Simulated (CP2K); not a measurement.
# C3HN (cyanoacetylene): PM6

Aim: the vertical singlet–triplet gap of C3HN (cyanoacetylene) at PM6, from 2 runs. 

Program for the calculation: CP2K 2026.2.

7 further runs of the same task are left out: 3 that didn't finish, 4 set aside as unsound or not needed.

**Experimental background.**

From NIST CCCBDB, for the gas: dipole moment 3.72 D.

How close the calculation comes is told below.

## Step 1: The molecule

The species is C3HN (5 atoms), meant as a singlet with charge 0. SMILES: `C#CC#N`. The coordinates come from a PBE0-D4/def2-TZVP relaxation.

Bond lengths: C1–C2 1.201 Å, C2–C3 1.369 Å, C3–N4 1.153 Å, C1–H5 1.066 Å. Angles: C1–C2–C3 180.0°, C2–C3–N4 180.0°, C2–C1–H5 179.9°.

## Step 2: A single-point energy at PM6

molecule.pdb

```
HETATM    1 C    MOL A   1      -0.138   1.253   0.149  1.00  0.00           C
HETATM    2 C    MOL A   1       0.000   0.069   0.002  1.00  0.00           C
HETATM    3 C    MOL A   1       0.158  -1.281  -0.165  1.00  0.00           C
HETATM    4 N    MOL A   1       0.291  -2.418  -0.306  1.00  0.00           N
HETATM    5 H    MOL A   1      -0.261   2.304   0.278  1.00  0.00           H
END
```

molecule.inp

```
&global
 project molecule
 run_type ENERGY
 print_level MEDIUM
&end global
&force_eval
 method Quickstep
 &dft
  # Quickstep
  &qs
   method PM6
   eps_default 1.0E-10
   &se
    &coulomb
     cutoff [angstrom] 50
     rc_range [angstrom] 0
    &end coulomb
    &exchange
     cutoff [angstrom] 50
     rc_range [angstrom] 0
    &end exchange
   &end se
  &end qs
  # isolated system
  &poisson
   periodic NONE
   poisson_solver ANALYTIC
  &end poisson
  &scf
   scf_guess ATOMIC
   eps_scf 1.0E-06
   max_scf 40
   &ot
    minimizer CG
    preconditioner FULL_ALL
   &end ot
   &outer_scf
    eps_scf 1.0E-06
    max_scf 10
   &end outer_scf
  &end scf
  &print
   &moments
    periodic F
    reference COM
    max_moment 1
   &end moments
   &mo_cubes
    nlumo 1
    nhomo -1
    write_cube F
   &end mo_cubes
   &hirshfeld OFF
   &end hirshfeld
  &end print
 &end dft
 &subsys
  &cell
   abc 12.6 16.7 12.6
   periodic NONE
  &end cell
  &topology
   coord_file_name molecule.pdb
   coord_file_format PDB
   conn_file_format OFF
   &center_coordinates
   &end center_coordinates
  &end topology
 &end subsys
&end force_eval
```

Command:

```console
$ OMP_NUM_THREADS=1 cp2k.psmp -i molecule.inp -o molecule.out
```

Standard output:

```text
CP2K| version string:                                       CP2K version 2026.2
[...]
 GLOBAL| Method name                                                        CP2K
[...]
 GLOBAL| Run type                                                         ENERGY
[...]
                             - Atoms:                                          5
[...]
                             - Spherical basis functions:                     17
[...]
 Number of electrons:                                                         18
[...]
     1 OT CG       0.15E+00    0.0     0.49252473       -16.7847935297 -1.68E+01
[...]
     5 OT CG       0.39E+00    0.0     0.00000053       -20.4971229119 -1.69E-10
  *** SCF run converged in     5 steps ***
  Core-core repulsion energy [eV]:                            846.39382073082686
  Core Hamiltonian energy [eV]:                              -887.02330509669957
  Two-electron integral energy [eV]:                        -1034.25119028708514
  Electronic energy [eV]:                                   -1404.14890024024203
  Total energy [eV]:                                         -557.75507950941517
  Atomic reference energy [eV]:                               561.19411582990097
  Heat of formation [kcal/mol]:                                79.30606784760650
[...]
 SE_DIPOLE| Moment [Debye]          0.41445225      -3.54460000      -0.43826984
 SE_DIPOLE| Derivative [a.u.]       0.00000000       0.00000000       0.00000000
 *** WARNING in qs_scf_post_se.F:140 :: Printing of MO cube files not ***
 *** implemented for Semi-Empirical method.                           ***
 ENERGY| Total FORCE_EVAL ( QS ) energy [hartree]            -20.497122911851832
[...]
```

Wall time 0.73 s (1 thread of Arm Neoverse V1, shared host).

## Step 3: The triplet at the same level

molecule.pdb is that of step 2.

run.inp

```
&GLOBAL
  PROJECT_NAME run
  RUN_TYPE ENERGY
  PRINT_LEVEL MEDIUM
&END GLOBAL

&FORCE_EVAL
  METHOD QS
  &DFT
    MULTIPLICITY 3
    UNRESTRICTED_KOHN_SHAM T
    ! Quickstep
    &QS
      METHOD PM6
      EPS_DEFAULT 1.0E-10
      &SE
        &COULOMB
          CUTOFF [angstrom] 50
          RC_RANGE [angstrom] 0
        &END COULOMB
        &EXCHANGE
          CUTOFF [angstrom] 50
          RC_RANGE [angstrom] 0
        &END EXCHANGE
      &END SE
    &END QS
    ! no periodic images
    &POISSON
      PERIODIC NONE
      POISSON_SOLVER ANALYTIC
    &END POISSON
    ! self-consistent field
    &SCF
      SCF_GUESS ATOMIC
      EPS_SCF 1.0E-06
      MAX_SCF 40
      &OT
        MINIMIZER CG
        PRECONDITIONER FULL_ALL
      &END OT
      &OUTER_SCF
        EPS_SCF 1.0E-06
        MAX_SCF 10
      &END OUTER_SCF
    &END SCF
    &PRINT
      &MOMENTS
        PERIODIC F
        REFERENCE COM
        MAX_MOMENT 1
      &END MOMENTS
      &MO_CUBES
        NLUMO 1
        NHOMO -1
        WRITE_CUBE F
      &END MO_CUBES
      &HIRSHFELD OFF
      &END HIRSHFELD
    &END PRINT
  &END DFT
  &SUBSYS
    &CELL
      ABC 12.6 16.7 12.6
      PERIODIC NONE
    &END CELL
    &TOPOLOGY
      COORD_FILE_NAME molecule.pdb
      COORD_FILE_FORMAT PDB
      CONN_FILE_FORMAT OFF
      &CENTER_COORDINATES
      &END CENTER_COORDINATES
    &END TOPOLOGY
  &END SUBSYS
&END FORCE_EVAL
```

Command:

```console
$ OMP_NUM_THREADS=1 cp2k.psmp -i run.inp -o run.out
```

Standard output:

```text
CP2K| version string:                                       CP2K version 2026.2
[...]
 GLOBAL| Method name                                                        CP2K
[...]
 GLOBAL| Run type                                                         ENERGY
[...]
                             - Atoms:                                          5
[...]
                             - Spherical basis functions:                     17
[...]
 Number of electrons:                                                         10
[...]
     1 OT CG       0.15E+00    0.0     0.22134530       -16.8511773099 -1.69E+01
[...]
    20 OT CG       0.11E+01    0.0     0.00000085       -20.3688497892 -5.38E-10
  *** SCF run converged in    20 steps ***
  Core-core repulsion energy [eV]:                            846.39382073082686
  Core Hamiltonian energy [eV]:                              -882.80909538241383
  Two-electron integral energy [eV]:                        -1035.69863135806463
  Electronic energy [eV]:                                   -1400.65841106144626
  Total energy [eV]:                                         -554.26459033061928
  Atomic reference energy [eV]:                               561.19411582990097
  Heat of formation [kcal/mol]:                               159.79866688936784
[...]
 SE_DIPOLE| Moment [Debye]          0.38584310      -3.30106193      -0.40752623
 SE_DIPOLE| Derivative [a.u.]       0.00000000       0.00000000       0.00000000
 *** WARNING in qs_scf_post_se.F:140 :: Printing of MO cube files not ***
 *** implemented for Semi-Empirical method.                           ***
 ENERGY| Total FORCE_EVAL ( QS ) energy [hartree]            -20.368849789205964
[...]
```

Wall time 1.5 s (1 thread of Arm Neoverse V1, shared host).

## Step 4: What came out

At PM6:

```
                                        quantity           value
                           singlet: total energy    -20.49712 Eh
                          singlet: dipole moment          3.60 D
                      singlet: heat of formation   79.3 kcal/mol
                           triplet: total energy    -20.36885 Eh
                          triplet: dipole moment          3.35 D
                      triplet: heat of formation  159.8 kcal/mol
vertical energy of the triplet above the singlet        3.490 eV
```

At this shape the triplet lies 3.49 eV (80 kcal/mol) above the singlet. Experiment gives 3.72 D for the dipole moment (NIST CCCBDB), so the computed value is 0.12 D (3 %) too low.
